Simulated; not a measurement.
# The cluster ReO₂ (doublet): single points with varied inputs

Aim: run the cluster ReO₂ (doublet) under a spread of inputs, and see what each costs and gives.

The runs use an electronic-structure code, Gaussian basis; the settings change from run to run.

## 1. The molecule

The structure was relaxed beforehand with PBE0-D4 in a triple-zeta def2 set. Re takes a core potential in def2 sets; no spin-orbit term is included.

3 atoms, charge 0, spin multiplicity 2.

Atoms are counted from 1 here; the program's logs count them from 0.

Bond lengths: Re1–O2 1.678 Å, Re1–O3 1.678 Å. Angles: O2–Re1–O3 116.0°.

As a file:

```xyz
3

Re    0.15459    0.32008   -0.47500
O     1.24962   -0.66544    0.32877
O    -1.40421    0.34536    0.14623
```

## 2. rPW86-PBE/def2-TZVP

Set apart from the defaults: atoms shaken by 0.03 Å, the search for lower states set to full.

in.yaml reads:

```yaml
crystal:
  periodic: [false, false, false]
  atoms:
    - {symbol: Re, position_ang: [0.193519, 0.343731, -0.517610]}
    - {symbol: O, position_ang: [1.234000, -0.672216, 0.370133]}
    - {symbol: O, position_ang: [-1.452059, 0.321473, 0.118707]}
basis:
  gaussian: {orbitals: def2-TZVP}
magnetization: {spin_polarized: true, initial_magnetization: 1}
hamiltonian: {xc: {name: rPW86-PBE}}
scf: {lower_state_search: full}
```

Started as:

```console
> dft run in.yaml --threads 2 --pin off --events-out ev --progress --plain --max-ram 4352MiB
```

Standard output:

```text
Functional definition: rPW86-PBE
  name "rPW86-PBE"
  cite "Murray, Lee & Langreth, J. Chem. Theory Comput. 5, 2754 (2009) doi:10.1021/ct900365q"
  cite "Perdew, Burke & Ernzerhof, Phys. Rev. Lett. 77, 3865 (1996) doi:10.1103/PhysRevLett.77.3865"
  parent pbe
  exchange = rpw86_x
  correlation = pbe_c
644 factors; their error is unknown
mean field evaluation 1: about -6218.3726 eV, gradient 7.5e1 eV
mean field evaluation 2: about -5847.6753 eV, gradient 2.5e2 eV
mean field evaluation 4: about -6228.7974 eV, gradient 5.0e1 eV
mean field evaluation 8: about -6237.9404 eV, gradient 2.6e0 eV
mean field evaluation 16: about -6237.9648 eV, gradient 3.7e-3 eV
mean field evaluation 32: about -6236.8670 eV, gradient 4.8e0 eV
mean field evaluation 64: about -6237.9648 eV, gradient 4.9e-4 eV
mean field evaluation 96: about -6237.8635 eV, gradient 3.6e-1 eV
mean field evaluation 128: about -6237.7361 eV, gradient 1.3e0 eV
mean field evaluation 160: about -6236.6746 eV, gradient 1.8e1 eV
mean field evaluation 192: about -6237.9648 eV, gradient 4.1e-2 eV
mean field evaluation 224: about -6237.9648 eV, gradient 5.5e-4 eV
mean field evaluation 256: about -6219.9278 eV, gradient 6.8e1 eV
mean field -6237.96476390 eV, -229.2409768289 hartree, gradient 1.1e-5 eV, S^2 1.011915; 15 other end points of the search recorded, 0 dependent functions left out
reference -6237.96485968 eV, -229.2409803489 hartree; 16, 15 occupied and 86, 87 virtual orbitals, 644 factors
Total energy: -6237.96485968 eV, -229.2409803489 hartree
```

It took 29 s on 2 threads of Intel Xeon Platinum 8375C at 2.90GHz, shared host.

⟨S²⟩ 1.012. The spin excess of 0.26 shows a contaminated determinant.

## 3. B3LYP5/def2-SVPD

Set apart from the defaults: density fitting with def2-universal-jkfit, relativity set to scalar.

in.yaml reads:

```yaml
crystal:
  periodic: [false, false, false]
  atoms:
    - {symbol: Re, position_ang: [0.154585, 0.320081, -0.475001]}
    - {symbol: O, position_ang: [1.249623, -0.665440, 0.328769]}
    - {symbol: O, position_ang: [-1.404208, 0.345359, 0.146233]}
basis:
  gaussian: {orbitals: def2-SVPD, fitting: {mean_field: def2-universal-jkfit}}
magnetization: {spin_polarized: true, initial_magnetization: 1}
hamiltonian: {xc: {name: B3LYP5}, pseudopotentials: {relativity: scalar}}
scf: {omitted_lower_state_checks: [starts]}
```

Same command.

Standard output (excerpt; [...] marks lines left out):

```text
Functional definition: B3LYP5
  name "B3LYP5"
  cite "Stephens, Devlin, Chabalowski & Frisch, J. Phys. Chem. 98, 11623 (1994) doi:10.1021/j100096a001"
  cite "Becke, Phys. Rev. A 38, 3098 (1988) doi:10.1103/PhysRevA.38.3098"
  cite "Lee, Yang & Parr, Phys. Rev. B 37, 785 (1988) doi:10.1103/PhysRevB.37.785"
  cite "Vosko, Wilk & Nusair, Can. J. Phys. 58, 1200 (1980) doi:10.1139/p80-159"
[...]
381 factors; integrals over basis functions are off by at most 1.5e-1 eV
[...]
mean field -6220.89038229 eV, -228.6135048782 hartree, gradient 1.4e-5 eV, S^2 1.060788; 0 other end points of the search recorded, 0 dependent functions left out
reference -6220.89058395 eV, -228.6135122889 hartree; 16, 15 occupied and 65, 66 virtual orbitals, 381 factors
Total energy: -6220.89058395 eV, -228.6135122889 hartree
Relativity: scalar
Checks for a lower state left out: starts
```

It took 1.8 s on 2 threads of Intel Xeon Platinum 8375C at 2.90GHz, shared host.

⟨S²⟩ 1.061. The spin excess of 0.31 shows a contaminated determinant.

## 4. BCCD(T)/def2-SVP

in.yaml reads:

```yaml
crystal:
  periodic: [false, false, false]
  atoms:
    - {symbol: Re, position_ang: [0.154585, 0.320081, -0.475001]}
    - {symbol: O, position_ang: [1.249623, -0.665440, 0.328769]}
    - {symbol: O, position_ang: [-1.404208, 0.345359, 0.146233]}
basis:
  gaussian: {orbitals: def2-SVP}
magnetization: {spin_polarized: true, initial_magnetization: 1}
hamiltonian: {xc: {name: HF}}
correlation: {method: bccd_t}
scf: {omitted_lower_state_checks: [starts]}
```

Launched as before.

Standard output (excerpt; [...] marks lines left out):

```text
Functional definition: HF
  name "HF"
  cite "Fock, Z. Phys. 61, 126 (1930) doi:10.1007/BF01340294"
  parent pbe
[...]
569 factors; integrals over basis functions are off by at most 8.3e-4 eV
[...]
mean field -6178.16418100 eV, -227.0433459416 hartree, gradient 2.1e-6 eV, S^2 1.629401; 3 other end points of the search recorded, 0 dependent functions left out
determinant -6178.16418100 eV, -227.0433459416 hartree, with singles and doubles -6197.25456214 eV, -227.7449045087 hartree
determinant -6178.15339542 eV, -227.0429495788 hartree, with singles and doubles -6197.14294836 eV, -227.7408027779 hartree
determinant -6177.81476754 eV, -227.0305052338 hartree, with singles and doubles -6196.55241429 eV, -227.7191010511 hartree
determinant -6177.79240497 eV, -227.0296834247 hartree, with singles and doubles -6197.21679727 eV, -227.7435166752 hartree
determinant -6178.16418100 eV, -227.0433459416 hartree, with singles and doubles -6197.33191031 eV, -227.7477470013 hartree
determinant -6178.15339542 eV, -227.0429495788 hartree, with singles and doubles -6197.24842855 eV, -227.7446791032 hartree
determinant -6177.79240497 eV, -227.0296834247 hartree, with singles and doubles -6197.30973069 eV, -227.7469319153 hartree
2 core orbitals not correlated: weight in the atoms' cores, before any rotation towards them, 1.000 or more for the frozen orbitals, at most 0.000 for the correlated occupied ones
reference -6178.16418100 eV, -227.0433459416 hartree; 14, 13 occupied and 44, 45 virtual orbitals, 569 factors
second order -20.41383613 eV of doubles, -0.00000000 eV of singles
cycle   1  -18.60225822 eV  change    5.7e-1 eV  update   8.8e-2
[...]
cycle  22  -18.95974265 eV  change   -1.0e-6 eV  update   3.1e-5
perturbative correction -1.46663278 eV, -0.0538977604 hartree
WARN: in the space of 8 natural orbitals, full CI finds another state of this spin 0.108 eV below this run's state, or below the method's energy where it doesn't find this run's state
Total energy: -6198.59055643 eV, -227.7940013931 hartree
Checks for a lower state left out: starts
```

Wall time 34 s (2 threads of Intel Xeon Platinum 8375C at 2.90GHz, shared host).

⟨S²⟩ 1.629. The spin excess of 0.88 shows a contaminated determinant. The log holds a warning on this run.

## 5. SVWN5/def2-SVP

This run has atoms shaken by 0.03 Å.

in.yaml reads:

```yaml
crystal:
  periodic: [false, false, false]
  atoms:
    - {symbol: Re, position_ang: [0.094716, 0.328432, -0.462152]}
    - {symbol: O, position_ang: [1.207962, -0.731648, 0.240669]}
    - {symbol: O, position_ang: [-1.438936, 0.295954, 0.129691]}
basis:
  gaussian: {orbitals: def2-SVP}
magnetization: {spin_polarized: true, initial_magnetization: 1}
hamiltonian: {xc: {name: SVWN5}}
scf: {omitted_lower_state_checks: [starts]}
output: {forces: true}
```

Same command.

Standard output (excerpt; [...] marks lines left out):

```text
Functional definition: SVWN5
  name "SVWN5"
  cite "Dirac, Proc. Camb. Phil. Soc. 26, 376 (1930) doi:10.1017/S0305004100016108"
  cite "Slater, Phys. Rev. 81, 385 (1951) doi:10.1103/PhysRev.81.385"
  cite "Vosko, Wilk & Nusair, Can. J. Phys. 58, 1200 (1980) doi:10.1139/p80-159"
[...]
583 factors; their error is unknown
[...]
mean field -6188.96550072 eV, -227.4402871200 hartree, gradient 1.3e-5 eV, S^2 0.768637; 0 other end points of the search recorded, 0 dependent functions left out
[...]
reference -6188.96553785 eV, -227.4402884846 hartree; 16, 15 occupied and 44, 45 virtual orbitals, 583 factors
Total energy: -6188.96553785 eV, -227.4402884846 hartree
Atom 0 at     0.094716     0.328432    -0.462152 Å, force     2.640300     0.479411    -1.461461 eV/Å
Atom 1 at     1.207962    -0.731648     0.240669 Å, force    -0.565633    -0.025786     0.232709 eV/Å
Atom 2 at    -1.438936     0.295954     0.129691 Å, force    -2.074667    -0.453625     1.228752 eV/Å
Dipole moment:     0.090183     0.323562    -0.370931 e Å
Checks for a lower state left out: starts
```

Run time: 0.8 s. Hardware: 2 threads of Intel Xeon Platinum 8375C at 2.90GHz, shared host.

Largest force 3.056 eV/Å, dipole 2.40 D, ⟨S²⟩ 0.769.

## 6. r2SCAN50/def2-SVP

Set apart from the defaults: charge -1, multiplicity 1, unrestricted orbitals, high accuracy.

in.yaml reads:

```yaml
crystal:
  periodic: [false, false, false]
  atoms:
    - {symbol: Re, position_ang: [0.154585, 0.320081, -0.475001]}
    - {symbol: O, position_ang: [1.249623, -0.665440, 0.328769]}
    - {symbol: O, position_ang: [-1.404208, 0.345359, 0.146233]}
basis:
  gaussian: {orbitals: def2-SVP}
total_charge: -1
magnetization: {spin_polarized: true, initial_magnetization: 0}
hamiltonian: {xc: {name: r2SCAN50}}
accuracy: high
scf: {omitted_lower_state_checks: [starts]}
output: {forces: true}
```

The command is unchanged.

Standard output (excerpt; [...] marks lines left out):

```text
Functional definition: r2SCAN50
  name "r2SCAN50"
  cite "Bursch, Neugebauer, Ehlert & Grimme, J. Chem. Phys. 156, 134105 (2022) doi:10.1063/5.0086040"
  cite "Furness, Kaplan, Ning, Perdew & Sun, J. Phys. Chem. Lett. 11, 8208 (2020) doi:10.1021/acs.jpclett.0c02405"
  cite "Furness, Kaplan, Ning, Perdew & Sun, J. Phys. Chem. Lett. 11, 9248 (2020) doi:10.1021/acs.jpclett.0c03077"
  parent r2scan
[...]
1243 factors; integrals over basis functions are off by at most 2.9e-9 eV
[...]
mean field -6215.74380003 eV, -228.4243714688 hartree, gradient 2.1e-8 eV, S^2 0.996023; 2 other end points of the search recorded, 0 dependent functions left out
[...]
reference -6215.74380390 eV, -228.4243716109 hartree; 16, 16 occupied and 44, 44 virtual orbitals, 1243 factors
Total energy: -6215.74380390 eV, -228.4243716109 hartree
Atom 0 at     0.154585     0.320081    -0.475001 Å, force    -0.111160    -0.230166     0.341567 eV/Å
Atom 1 at     1.249623    -0.665440     0.328769 Å, force     1.586414    -0.467985    -0.065490 eV/Å
Atom 2 at    -1.404208     0.345359     0.146233 Å, force    -1.475254     0.698152    -0.276078 eV/Å
Dipole moment:     0.054556     0.112962    -0.167636 e Å
Checks for a lower state left out: starts
```

Run time: 31 s. Hardware: 2 threads of Intel Xeon Platinum 8375C at 2.90GHz, shared host.

Largest force 1.655 eV/Å, ⟨S²⟩ 0.996. The spin excess of 1.00 shows a contaminated determinant.

## 7. PBE0/def2-SVP

Set apart from the defaults: charge +1, multiplicity 1, atoms shaken by 0.15 Å, D3(BJ) with three-body dispersion.

in.yaml reads:

```yaml
crystal:
  periodic: [false, false, false]
  atoms:
    - {symbol: Re, position_ang: [0.189260, 0.249853, -0.241721]}
    - {symbol: O, position_ang: [1.269087, -0.795740, 0.201562]}
    - {symbol: O, position_ang: [-1.287361, 0.297557, 0.214902]}
basis:
  gaussian: {orbitals: def2-SVP}
total_charge: 1
hamiltonian: {xc: {name: PBE0}, dispersion: d3bjatm}
scf: {omitted_lower_state_checks: [starts]}
output: {forces: true}
```

The command is unchanged.

Standard output (excerpt; [...] marks lines left out):

```text
Functional definition: PBE0
  name "PBE0"
  cite "Adamo & Barone, J. Chem. Phys. 110, 6158 (1999) doi:10.1063/1.478522"
  cite "Perdew, Burke & Ernzerhof, Phys. Rev. Lett. 77, 3865 (1996) doi:10.1103/PhysRevLett.77.3865"
  parent pbe
[...]
569 factors; integrals over basis functions are off by at most 1.0e-3 eV
[...]
mean field -6204.45662310 eV, -228.0095753673 hartree, gradient 4.7e-5 eV, S^2 0.000000; 0 other end points of the search recorded, 0 dependent functions left out
[...]
reference -6204.45665916 eV, -228.0095766922 hartree; 15, 15 occupied and 45, 45 virtual orbitals, 569 factors
Total energy: -6204.49571457 eV, -228.0110119521 hartree
Atom 0 at     0.189260     0.249853    -0.241721 Å, force     5.960952     9.491191    -9.289855 eV/Å
Atom 1 at     1.269087    -0.795740     0.201562 Å, force     4.373579    -7.463823     4.278336 eV/Å
Atom 2 at    -1.287361     0.297557     0.214902 Å, force   -10.334531    -2.027368     5.011519 eV/Å
Dipole moment:     0.215922     0.580144    -0.518247 e Å
Checks for a lower state left out: starts
```

It took 0.9 s on 2 threads of Intel Xeon Platinum 8375C at 2.90GHz, shared host.

Largest force 14.557 eV/Å.

[end of part 1 of 2]
